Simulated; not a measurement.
Property card for VSi$_{2}$

VSi$_{2}$:
```xyz
9
Lattice="4.5222 0.0000 0.0000 -2.2611 3.9164 0.0000 0.0000 0.0000 6.3216" Properties=species:S:1:pos:R:3 pbc="T T T"
V     -1.1306     1.9582     2.1072
V      2.2611     0.0000     0.0000
V      1.1306     1.9582     4.2144
Si     2.2611     2.6387     0.0000
Si    -1.1546     3.2775     4.2144
Si     1.1065     0.6388     2.1072
Si     0.0000     1.2776     0.0000
Si     3.4157     0.6388     4.2144
Si     1.1546     3.2775     2.1072
```

Space group P6_422 (No. 181); conventional cell a = 4.5222 Å, b = 4.5222 Å, c = 6.3216 Å, α = 90.00°, β = 90.00°, γ = 120.00°.

Method: PBEsol (plane waves, PAW). Geometry: relaxed at this level of theory. Other levels are named where they apply.

**Cell and energy**

```yaml
volume_per_atom: 12.44 Å³
density: 4.77 g/cm³
Formation energy from the elements (no fitted shifts): -592 meV/atom
```

**Electronic structure**

```yaml
electronic_character: metallic (no gap)
Density of states at the Fermi level: 0.77 states/eV per atom (mean over ±0.08 eV)
```

**Magnetism**

```yaml
magnetic_order: non-magnetic (starting moments vanished)
```

**Mechanics**

```yaml
Bulk modulus (Birch–Murnaghan fit): 186 GPa
Pressure derivative B′: 4.3
Elastic constants (relaxed ions, GPa): C11 = 397, C12 = 60.7, C13 = 79.1, C33 = 463, C44 = 140
mechanical_stability: stable (all eigenvalues of C positive)
hill_bulk_and_shear_moduli: 188 and 158 GPa
Young's modulus: 370 GPa
Poisson's ratio: 0.17
debye_temperature_from_the_elastic_constants: 815 K
```

**Phonons**

```yaml
highest_zone_centre_frequency: 432 cm^-1
zone_centre_stability: no imaginary mode at Γ
```

Measured values beside these (the calculation is for a static lattice, so differences also hold thermal and zero-point effects unless the basis says static lattice):

```tsv
quantity	measured	PBEsol	basis and source
ΔH_f (eV/atom)	-0.42	-0.59	room temperature; 298 K; as given in Amanda Wang, Ryan Kingsbury, Matthew McDermott et al., Scientific Reports (2021), doi:10.1038/s41598-021-94550-5
```

The first step of the workflow began from a Materials Project structure, measured or hypothetical; the Crystallography Open Database files this formula in space group No. 181, but the cells were not matched. Whether it is the stable phase at ambient conditions was not checked. The cell was relaxed with PBEsol under the symmetry of its start. The workflow began spin-polarised and lost its moments. As this level gives no gap, shear constants depend on the k-mesh and smearing (Fermi–Dirac, 0.1 eV here). As this level gives no gap, phonon frequencies hold no LO–TO term and depend on the k-mesh and smearing (Fermi–Dirac, 0.1 eV here). The references are the lowest solids computed at this level, not always the standard phases.

Potentials: the later of the program's two PAW sets.
